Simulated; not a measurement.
According to PBEsol in a plane-wave PAW code, Pb in the fcc (Cu type) structure (Fm-3m) relaxes to a = 4.935 Å. Pb has 12 nearest neighbours from 3.49 Å (cuboctahedral).

Electronic character: metallic (no gap).

Measured, for comparison: a (Å) 4.902 [static lattice; 0 K; as given in Gábor I. Csonka, John P. Perdew, Adrienn Ruzsinszky et al., Physical Review B (2009), arXiv:0903.4037] against 4.935. The calculation is for a static lattice.

The PBEsol relaxation kept the symmetry of its start. Spin–orbit coupling is left out wherever it is not named.

Potentials: the earlier of the program's two PAW sets. The files were generated under PBE; for other functionals the program regenerates the frozen cores, and for LDA and PBEsol the local potential too.
